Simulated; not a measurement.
# SiN₂H (doublet): PBE, r2SCAN, PBE0, B3LYP, wB97M-V, B2PLYP, RPA-PBE over vertical spin and charge gaps, cc-pVTZ

How well do these functionals follow the top wave-function level for SiN₂H (doublet) over vertical spin and charge gaps?

The runs use an electronic-structure code, Gaussian basis; cc-pVTZ, all electrons in the functionals, frozen cores in the correlation of double hybrids and RPA.

To be run: PBE, r2SCAN, PBE0, B3LYP, wB97M-V, B2PLYP, RPA-PBE, at charge 0, doublet; charge 0, quartet; charge 1, singlet; charge 1, triplet.

5 further runs of the same task are left out: 5 set aside as unsound or not needed.

### 1 The system

The geometry is a PBE0/def2-TZVP stationary point (not a proven minimum).

4 atoms, charge 0, spin multiplicity 2.

Atoms are counted from 1 here; the program's logs count them from 0.

Bond lengths: N1–Si2 1.573 Å, N1–H4 1.008 Å, Si2–N3 1.633 Å. Angles: Si2–N1–H4 130.0°, N1–Si2–N3 168.7°.

No dispersion term is added; wB97M-V holds VV10 nonlocal correlation. B3LYP takes the VWN-RPA correlation.

The geometry shown and the zero of energy belong to the point charge 0, doublet. The yardstick, UCCSD(T), and other wave-function levels (R restricted, U unrestricted, valence and pair active spaces) come from earlier runs.

### 2 PBE, charge 0, doublet

File in.yaml:

```yaml
crystal:
  periodic: [false, false, false]
  atoms:
    - {symbol: N, position_ang: [-0.000015, -0.250733, 1.000239]}
    - {symbol: Si, position_ang: [-0.000065, -0.038456, -0.558024]}
    - {symbol: N, position_ang: [0.000006, -0.137998, -2.188354]}
    - {symbol: H, position_ang: [0.000075, 0.427188, 1.746138]}
basis:
  gaussian: {orbitals: cc-pVTZ}
magnetization: {spin_polarized: true, initial_magnetization: 1}
hamiltonian: {xc: {name: PBE}}
output: {orbitals: {seedname: orbitals}}
```

Launch:

```bash
$ dft run in.yaml --threads 2 --pin off --events-out ev --progress --plain --max-ram 15360MiB --backend cuda --devices 0, --max-vram 18GiB
```

The log of the run, cut to the lines that bear on the results:

```text
Functional definition: PBE
  name "PBE"
  cite "Perdew, Burke & Ernzerhof, Phys. Rev. Lett. 77, 3865 (1996) doi:10.1103/PhysRevLett.77.3865"
  parent pbe
[...]
685 factors; their error is unknown
[...]
mean field -10863.92318799 eV, -399.2418133270 hartree, gradient 6.3e-6 eV, S^2 0.760998; 5 other end points of the search recorded, 0 dependent functions left out
reference -10863.92321672 eV, -399.2418143830 hartree; 15, 14 occupied and 93, 94 virtual orbitals, 685 factors
Total energy: -10863.92321672 eV, -399.2418143830 hartree
```

Wall time 6.5 s (1 × H100 (card shared with other runs) with 2 threads of AMD EPYC 7R13, shared host); peak host memory 0.77 GiB.

From the report: ⟨S²⟩ of the determinant 0.761 (pure doublet: 0.75).

### 3 PBE, charge 0, quartet

Edit in.yaml of step 2 so:

```diff
@@ -9,3 +9,3 @@
   gaussian: {orbitals: cc-pVTZ}
-magnetization: {spin_polarized: true, initial_magnetization: 1}
+magnetization: {spin_polarized: true, initial_magnetization: 3}
 hamiltonian: {xc: {name: PBE}}
```

Launched as before.

The log of the run, cut to the lines that bear on the results:

```text
Functional definition: PBE
  name "PBE"
  cite "Perdew, Burke & Ernzerhof, Phys. Rev. Lett. 77, 3865 (1996) doi:10.1103/PhysRevLett.77.3865"
  parent pbe
[...]
685 factors; their error is unknown
[...]
mean field -10861.16262845 eV, -399.1403646349 hartree, gradient 5.9e-5 eV, S^2 3.760292; 8 other end points of the search recorded, 0 dependent functions left out
reference -10861.16265746 eV, -399.1403657013 hartree; 16, 13 occupied and 92, 95 virtual orbitals, 685 factors
Total energy: -10861.16265746 eV, -399.1403657013 hartree
```

Wall time 1.7 s (1 × H100 (card shared with other runs) with 2 threads of AMD EPYC 7R13, shared host); peak host memory 0.77 GiB.

From the report: ⟨S²⟩ of the determinant 3.760 (pure quartet: 3.75).

From charge 0, doublet: +266.4 kJ/mol.

### 4 PBE, charge 1, singlet

Edit in.yaml of step 3 so:

```diff
@@ -9,3 +9,4 @@
   gaussian: {orbitals: cc-pVTZ}
-magnetization: {spin_polarized: true, initial_magnetization: 3}
+total_charge: 1
+magnetization: {spin_polarized: true, initial_magnetization: 0}
 hamiltonian: {xc: {name: PBE}}
```

Launch:

```bash
$ dft run in.yaml --threads 1 --pin off --events-out ev --progress --plain --max-ram 2560MiB --backend cpu
```

The log of the run, cut to the lines that bear on the results:

```text
Functional definition: PBE
  name "PBE"
  cite "Perdew, Burke & Ernzerhof, Phys. Rev. Lett. 77, 3865 (1996) doi:10.1103/PhysRevLett.77.3865"
  parent pbe
[...]
685 factors; their error is unknown
[...]
mean field -10853.67604491 eV, -398.8652377646 hartree, gradient 3.1e-6 eV, S^2 1.012798; 13 other end points of the search recorded, 0 dependent functions left out
reference -10853.67607189 eV, -398.8652387560 hartree; 14, 14 occupied and 94, 94 virtual orbitals, 685 factors
Total energy: -10853.67607189 eV, -398.8652387560 hartree
```

It took 15 s on 1 thread of AMD EPYC 7R13, shared host.

From the report: ⟨S²⟩ of the determinant 1.013 (pure singlet: 0.00). The determinant is far from a pure spin state, so its energy mixes those of several spin states (harmless only where they are near-degenerate, as at dissociation).

From charge 0, doublet: +988.7 kJ/mol.

### 5 PBE, charge 1, triplet

Edit in.yaml of step 4 so:

```diff
@@ -10,3 +10,3 @@
 total_charge: 1
-magnetization: {spin_polarized: true, initial_magnetization: 0}
+magnetization: {spin_polarized: true, initial_magnetization: 2}
 hamiltonian: {xc: {name: PBE}}
```

Launch:

```bash
$ dft run in.yaml --threads 2 --pin off --events-out ev --progress --plain --max-ram 15360MiB --backend cuda --devices 0, --max-vram 18GiB
```

The log of the run, cut to the lines that bear on the results:

```text
Functional definition: PBE
  name "PBE"
  cite "Perdew, Burke & Ernzerhof, Phys. Rev. Lett. 77, 3865 (1996) doi:10.1103/PhysRevLett.77.3865"
  parent pbe
[...]
685 factors; their error is unknown
[...]
mean field -10854.01562207 eV, -398.8777169951 hartree, gradient 2.7e-5 eV, S^2 2.035611; 8 other end points of the search recorded, 0 dependent functions left out
reference -10854.01564920 eV, -398.8777179921 hartree; 15, 13 occupied and 93, 95 virtual orbitals, 685 factors
Total energy: -10854.01564920 eV, -398.8777179921 hartree
```

Run time: 1.7 s. Hardware: 1 × H100 (card shared with other runs) with 2 threads of AMD EPYC 7R13, shared host; peak host memory 0.77 GiB.

From the report: ⟨S²⟩ of the determinant 2.036 (pure triplet: 2.00).

From charge 0, doublet: +955.9 kJ/mol.

### 6 r2SCAN, charge 0, doublet

Edit in.yaml of step 5 so:

```diff
@@ -9,5 +9,4 @@
   gaussian: {orbitals: cc-pVTZ}
-total_charge: 1
-magnetization: {spin_polarized: true, initial_magnetization: 2}
-hamiltonian: {xc: {name: PBE}}
-output: {orbitals: {seedname: orbitals}}
+magnetization: {spin_polarized: true, initial_magnetization: 1}
+hamiltonian: {xc: {name: r2SCAN}}
+output: {forces: true}
```

Launched as before.

The log of the run:

```text
Functional definition: r2SCAN
  name "r2SCAN"
  cite "Furness, Kaplan, Ning, Perdew & Sun, J. Phys. Chem. Lett. 11, 8208 (2020) doi:10.1021/acs.jpclett.0c02405"
  cite "Furness, Kaplan, Ning, Perdew & Sun, J. Phys. Chem. Lett. 11, 9248 (2020) doi:10.1021/acs.jpclett.0c03077"
  parent r2scan
  parameter k0 = 0.174
  parameter k1 = 0.065
  parameter a1 = 4.9479
  exchange = r2scan_x(k0 = k0, k1 = k1, a1 = a1)
  correlation = r2scan_c
685 factors; their error is unknown
mean field evaluation 1: about -10854.8275 eV, gradient 5.8e1 eV
mean field evaluation 2: about -10800.5292 eV, gradient 1.0e2 eV
mean field evaluation 4: about -10862.4903 eV, gradient 3.6e1 eV
mean field evaluation 8: about -10868.9880 eV, gradient 1.8e-1 eV
mean field evaluation 16: about -10868.9631 eV, gradient 7.9e-3 eV
mean field evaluation 32: about -10868.8845 eV, gradient 3.3e-1 eV
mean field -10868.96308779 eV, -399.4270262284 hartree, gradient 9.2e-6 eV, S^2 0.773293; 3 other end points of the search recorded, 0 dependent functions left out
the calculation of the forces begins
reference -10868.96309727 eV, -399.4270265770 hartree; 15, 14 occupied and 93, 94 virtual orbitals, 685 factors
Total energy: -10868.96309727 eV, -399.4270265770 hartree
Atom 0 at    -0.000015    -0.250733     1.000239 Å, force    -0.000008    -0.228063     0.768605 eV/Å
Atom 1 at    -0.000065    -0.038456    -0.558024 Å, force     0.000097     0.209415    -0.484346 eV/Å
Atom 2 at     0.000006    -0.137998    -2.188354 Å, force    -0.000060    -0.045899    -0.289627 eV/Å
Atom 3 at     0.000075     0.427188     1.746138 Å, force    -0.000029     0.064546     0.005368 eV/Å
Dipole moment:    -0.000023     0.268653     0.467687 e Å
```

Run time: 6 s. Hardware: 1 × H100 (card shared with other runs) with 2 threads of AMD EPYC 7R13, shared host; peak host memory 0.79 GiB.

From the report: ⟨S²⟩ of the determinant 0.773 (pure doublet: 0.75).

### 7 r2SCAN, charge 0, quartet

Edit in.yaml of step 6 so:

```diff
@@ -9,4 +9,3 @@
   gaussian: {orbitals: cc-pVTZ}
-magnetization: {spin_polarized: true, initial_magnetization: 1}
+magnetization: {spin_polarized: true, initial_magnetization: 3}
 hamiltonian: {xc: {name: r2SCAN}}
-output: {forces: true}
```

Launched as before.

The log of the run, cut to the lines that bear on the results:

```text
Functional definition: r2SCAN
  name "r2SCAN"
  cite "Furness, Kaplan, Ning, Perdew & Sun, J. Phys. Chem. Lett. 11, 8208 (2020) doi:10.1021/acs.jpclett.0c02405"
  cite "Furness, Kaplan, Ning, Perdew & Sun, J. Phys. Chem. Lett. 11, 9248 (2020) doi:10.1021/acs.jpclett.0c03077"
  parent r2scan
[...]
685 factors; their error is unknown
[...]
mean field -10866.22743314 eV, -399.3264927744 hartree, gradient 1.3e-5 eV, S^2 3.777369; 9 other end points of the search recorded, 0 dependent functions left out
reference -10866.22744268 eV, -399.3264931249 hartree; 16, 13 occupied and 92, 95 virtual orbitals, 685 factors
Total energy: -10866.22744268 eV, -399.3264931249 hartree
```

Wall time 2 s (1 × H100 (card shared with other runs) with 2 threads of AMD EPYC 7R13, shared host); peak host memory 0.79 GiB.

From the report: ⟨S²⟩ of the determinant 3.777 (pure quartet: 3.75).

From charge 0, doublet: +264.0 kJ/mol.

### 8 r2SCAN, charge 1, singlet

Edit in.yaml of step 7 so:

```diff
@@ -9,3 +9,5 @@
   gaussian: {orbitals: cc-pVTZ}
-magnetization: {spin_polarized: true, initial_magnetization: 3}
+total_charge: 1
+magnetization: {spin_polarized: true, initial_magnetization: 0}
 hamiltonian: {xc: {name: r2SCAN}}
+output: {forces: true}
```

Launch:

```bash
$ dft run in.yaml --threads 1 --pin off --events-out ev --progress --plain --max-ram 2560MiB --backend cpu
```

The log of the run:

```text
Functional definition: r2SCAN
  name "r2SCAN"
  cite "Furness, Kaplan, Ning, Perdew & Sun, J. Phys. Chem. Lett. 11, 8208 (2020) doi:10.1021/acs.jpclett.0c02405"
  cite "Furness, Kaplan, Ning, Perdew & Sun, J. Phys. Chem. Lett. 11, 9248 (2020) doi:10.1021/acs.jpclett.0c03077"
  parent r2scan
  parameter k0 = 0.174
  parameter k1 = 0.065
  parameter a1 = 4.9479
  exchange = r2scan_x(k0 = k0, k1 = k1, a1 = a1)
  correlation = r2scan_c
685 factors; their error is unknown
mean field evaluation 1: about -10833.6799 eV, gradient 7.4e1 eV
mean field evaluation 2: about -10722.3421 eV, gradient 1.2e2 eV
mean field evaluation 4: about -10840.1045 eV, gradient 5.6e1 eV
mean field evaluation 8: about -10840.7400 eV, gradient 5.2e1 eV
mean field evaluation 16: about -10858.6960 eV, gradient 7.8e-2 eV
mean field evaluation 32: about -10858.7094 eV, gradient 1.5e-5 eV
mean field evaluation 64: about -10857.8675 eV, gradient 1.2e1 eV
mean field -10858.70939437 eV, -399.0502099454 hartree, gradient 1.1e-7 eV, S^2 1.042172; 9 other end points of the search recorded, 0 dependent functions left out
the calculation of the forces begins
reference -10858.70940376 eV, -399.0502102905 hartree; 14, 14 occupied and 94, 94 virtual orbitals, 685 factors
Total energy: -10858.70940376 eV, -399.0502102905 hartree
Atom 0 at    -0.000015    -0.250733     1.000239 Å, force     0.000025    -0.146138     0.531569 eV/Å
Atom 1 at    -0.000065    -0.038456    -0.558024 Å, force    -0.000077     0.295939     1.171550 eV/Å
Atom 2 at     0.000006    -0.137998    -2.188354 Å, force     0.000052    -0.256652    -2.375847 eV/Å
Atom 3 at     0.000075     0.427188     1.746138 Å, force    -0.000000     0.106851     0.672728 eV/Å
Dipole moment:    -0.000020     0.270440     0.336253 e Å
```

It took 31 s on 1 thread of AMD EPYC 7R13, shared host.

From the report: ⟨S²⟩ of the determinant 1.042 (pure singlet: 0.00). The determinant is far from a pure spin state, so its energy mixes those of several spin states (harmless only where they are near-degenerate, as at dissociation).

From charge 0, doublet: +989.3 kJ/mol.

### 9 r2SCAN, charge 1, triplet

Edit in.yaml of step 8 so:

```diff
@@ -10,4 +10,3 @@
 total_charge: 1
-magnetization: {spin_polarized: true, initial_magnetization: 0}
+magnetization: {spin_polarized: true, initial_magnetization: 2}
 hamiltonian: {xc: {name: r2SCAN}}
-output: {forces: true}
```

Launch:

```bash
$ dft run in.yaml --threads 2 --pin off --events-out ev --progress --plain --max-ram 15360MiB --backend cuda --devices 0, --max-vram 18GiB
```

The log of the run, cut to the lines that bear on the results:

```text
Functional definition: r2SCAN
  name "r2SCAN"
  cite "Furness, Kaplan, Ning, Perdew & Sun, J. Phys. Chem. Lett. 11, 8208 (2020) doi:10.1021/acs.jpclett.0c02405"
  cite "Furness, Kaplan, Ning, Perdew & Sun, J. Phys. Chem. Lett. 11, 9248 (2020) doi:10.1021/acs.jpclett.0c03077"
  parent r2scan
[...]
685 factors; their error is unknown
[...]
mean field -10859.05357101 eV, -399.0628582038 hartree, gradient 1.9e-5 eV, S^2 2.086942; 6 other end points of the search recorded, 0 dependent functions left out
reference -10859.05358051 eV, -399.0628585530 hartree; 15, 13 occupied and 93, 95 virtual orbitals, 685 factors
Total energy: -10859.05358051 eV, -399.0628585530 hartree
```

Run time: 1.8 s. Hardware: 1 × H100 (card shared with other runs) with 2 threads of AMD EPYC 7R13, shared host; peak host memory 0.79 GiB.

From the report: ⟨S²⟩ of the determinant 2.087 (pure triplet: 2.00).

From charge 0, doublet: +956.1 kJ/mol.

### 10 PBE0, charge 0, doublet

Edit in.yaml of step 9 so:

```diff
@@ -9,4 +9,4 @@
   gaussian: {orbitals: cc-pVTZ}
-total_charge: 1
-magnetization: {spin_polarized: true, initial_magnetization: 2}
-hamiltonian: {xc: {name: r2SCAN}}
+magnetization: {spin_polarized: true, initial_magnetization: 1}
+hamiltonian: {xc: {name: PBE0}}
+output: {forces: true, orbitals: {seedname: orbitals}}
```

Launched as before.

The log of the run, cut to the lines that bear on the results:

```text
Functional definition: PBE0
  name "PBE0"
  cite "Adamo & Barone, J. Chem. Phys. 110, 6158 (1999) doi:10.1063/1.478522"
  cite "Perdew, Burke & Ernzerhof, Phys. Rev. Lett. 77, 3865 (1996) doi:10.1103/PhysRevLett.77.3865"
  parent pbe
[...]
700 factors; their error is unknown
[...]
mean field -10864.25565980 eV, -399.2540314407 hartree, gradient 4.1e-6 eV, S^2 0.768249; 2 other end points of the search recorded, 0 dependent functions left out
[...]
Total energy: -10864.25568130 eV, -399.2540322307 hartree
Atom 0 at    -0.000015    -0.250733     1.000239 Å, force    -0.000028    -0.067731     0.321818 eV/Å
Atom 1 at    -0.000065    -0.038456    -0.558024 Å, force     0.000140     0.066633    -0.124822 eV/Å
Atom 2 at     0.000006    -0.137998    -2.188354 Å, force    -0.000077    -0.007892    -0.155850 eV/Å
Atom 3 at     0.000075     0.427188     1.746138 Å, force    -0.000036     0.008990    -0.041146 eV/Å
Dipole moment:    -0.000026     0.284806     0.439888 e Å
```

It took 3.4 s on 1 × H100 (card shared with other runs) with 2 threads of AMD EPYC 7R13, shared host; peak host memory 0.8 GiB.

From the report: ⟨S²⟩ of the determinant 0.768 (pure doublet: 0.75).

### 11 PBE0, charge 0, quartet

Edit in.yaml of step 10 so:

```diff
@@ -9,4 +9,4 @@
   gaussian: {orbitals: cc-pVTZ}
-magnetization: {spin_polarized: true, initial_magnetization: 1}
+magnetization: {spin_polarized: true, initial_magnetization: 3}
 hamiltonian: {xc: {name: PBE0}}
-output: {forces: true, orbitals: {seedname: orbitals}}
+output: {orbitals: {seedname: orbitals}}
```

Launched as before.

The log of the run, cut to the lines that bear on the results:

```text
Functional definition: PBE0
  name "PBE0"
  cite "Adamo & Barone, J. Chem. Phys. 110, 6158 (1999) doi:10.1063/1.478522"
  cite "Perdew, Burke & Ernzerhof, Phys. Rev. Lett. 77, 3865 (1996) doi:10.1103/PhysRevLett.77.3865"
  parent pbe
[...]
700 factors; their error is unknown
[...]
mean field -10861.54475664 eV, -399.1544075870 hartree, gradient 1.2e-5 eV, S^2 3.780241; 6 other end points of the search recorded, 0 dependent functions left out
reference -10861.54477844 eV, -399.1544083882 hartree; 16, 13 occupied and 92, 95 virtual orbitals, 700 factors
Total energy: -10861.54477844 eV, -399.1544083882 hartree
```

Wall time 1.7 s (1 × H100 (card shared with other runs) with 2 threads of AMD EPYC 7R13, shared host); peak host memory 0.79 GiB.

From the report: ⟨S²⟩ of the determinant 3.780 (pure quartet: 3.75).

From charge 0, doublet: +261.6 kJ/mol.

Orbitals, density, ELF and potential are computed afterwards from the orbital file.

Frontier orbitals at PBE0/cc-pVTZ (alpha spin), with the share of their density that lies nearest to each atom:

| orbital | energy (eV) | lies on |
| --- | --- | --- |
| HOMO | -4.95 | Si2 56 %; N3 22 %; N1 18 % |
| LUMO | -1.34 | Si2 62 %; N3 19 %; N1 13 % |

ELF in a plane through or near 4 of the atoms.

Ten even steps from ' ' (0.00) to '@' (0.99):
```
                                                        
                      ::::::..                          
                    ..==**++==..                        
                    ::**####++..                        
                    ::##%%%%**::                        
      ..--====--..  ::##@@%%**::....::--::..            
      ::**####**==::::**####++--::--++##**--            
    ..==##%%%%##**++--....--==++==**%%@@%%**            
    ::**%%@@%%++**##==::==..--####%%@@@@@@##..          
    --**@@@@##**++%%==++##====%%##%%@@@@@@**..          
    ::**%%@@%%..++%%++****--++**--++@@@@##==..          
    ::++%%%%%%**##%%**::==::**++++==%%%%++--            
    ..--**####********..  ::####++%%%%##==..            
      ..==++++==--====--::--**%%%%%%%%**--..            
        ..::::......::--::::==##%%%%##**::              
                      ......::==******==..              
                            ..::====--::                
                              ........                  
                                                        
                                                        
```
The map spans 9.6 Å across and 5.9 Å up, centred on the molecule. Atoms in the plane (x, y in Å): N1 (1.0, -0.3), Si2 (-0.6, 0.0), N3 (-2.2, 0.1), H4 (1.8, 0.3).

On the surface of density 0.002 e/bohr³ the electrostatic potential runs from -0.96 V near N1 to 1.96 V near H4.

The spin density lies nearest to N3 61 %; N1 19 %; Si2 19 %.

### 12 PBE0, charge 1, singlet

Edit in.yaml of step 11 so:

```diff
@@ -9,4 +9,5 @@
   gaussian: {orbitals: cc-pVTZ}
-magnetization: {spin_polarized: true, initial_magnetization: 3}
+total_charge: 1
+magnetization: {spin_polarized: true, initial_magnetization: 0}
 hamiltonian: {xc: {name: PBE0}}
-output: {orbitals: {seedname: orbitals}}
+output: {forces: true, orbitals: {seedname: orbitals}}
```

Launch:

```bash
$ dft run in.yaml --threads 1 --pin off --events-out ev --progress --plain --max-ram 2560MiB --backend cpu
```

The log of the run, cut to the lines that bear on the results:

```text
Functional definition: PBE0
  name "PBE0"
  cite "Adamo & Barone, J. Chem. Phys. 110, 6158 (1999) doi:10.1063/1.478522"
  cite "Perdew, Burke & Ernzerhof, Phys. Rev. Lett. 77, 3865 (1996) doi:10.1103/PhysRevLett.77.3865"
  parent pbe
[...]
700 factors; their error is unknown
[...]
mean field -10853.92027628 eV, -398.8742131018 hartree, gradient 8.2e-6 eV, S^2 1.052193; 11 other end points of the search recorded, 0 dependent functions left out
[...]
Total energy: -10853.92029680 eV, -398.8742138559 hartree
Atom 0 at    -0.000015    -0.250733     1.000239 Å, force     0.000012    -0.131397     0.403232 eV/Å
Atom 1 at    -0.000065    -0.038456    -0.558024 Å, force    -0.000058     0.237052     1.115217 eV/Å
Atom 2 at     0.000006    -0.137998    -2.188354 Å, force     0.000043    -0.221559    -2.151819 eV/Å
Atom 3 at     0.000075     0.427188     1.746138 Å, force     0.000003     0.115904     0.633370 eV/Å
Dipole moment:    -0.000016     0.289079     0.337383 e Å
```

Run time: 17 s. Hardware: 1 thread of AMD EPYC 7R13, shared host; peak memory 0.29 GiB.

From the report: ⟨S²⟩ of the determinant 1.052 (pure singlet: 0.00). The determinant is far from a pure spin state, so its energy mixes those of several spin states (harmless only where they are near-degenerate, as at dissociation).

From charge 0, doublet: +997.2 kJ/mol.

### 13 PBE0, charge 1, triplet

Edit in.yaml of step 12 so:

```diff
@@ -10,4 +10,4 @@
 total_charge: 1
-magnetization: {spin_polarized: true, initial_magnetization: 0}
+magnetization: {spin_polarized: true, initial_magnetization: 2}
 hamiltonian: {xc: {name: PBE0}}
-output: {forces: true, orbitals: {seedname: orbitals}}
+output: {orbitals: {seedname: orbitals}}
```

Launch:

```bash
$ dft run in.yaml --threads 2 --pin off --events-out ev --progress --plain --max-ram 15360MiB --backend cuda --devices 0, --max-vram 18GiB
```

The log of the run, cut to the lines that bear on the results:

```text
Functional definition: PBE0
  name "PBE0"
  cite "Adamo & Barone, J. Chem. Phys. 110, 6158 (1999) doi:10.1063/1.478522"
  cite "Perdew, Burke & Ernzerhof, Phys. Rev. Lett. 77, 3865 (1996) doi:10.1103/PhysRevLett.77.3865"
  parent pbe
[...]
700 factors; their error is unknown
[...]
mean field -10854.32270313 eV, -398.8890020159 hartree, gradient 2.6e-5 eV, S^2 2.085340; 4 other end points of the search recorded, 0 dependent functions left out
reference -10854.32272377 eV, -398.8890027744 hartree; 15, 13 occupied and 93, 95 virtual orbitals, 700 factors
Total energy: -10854.32272377 eV, -398.8890027744 hartree
```

It took 1.6 s on 1 × H100 (card shared with other runs) with 2 threads of AMD EPYC 7R13, shared host; peak host memory 0.8 GiB.

From the report: ⟨S²⟩ of the determinant 2.085 (pure triplet: 2.00).

From charge 0, doublet: +958.4 kJ/mol.

(Continued in part 2 of 3.)
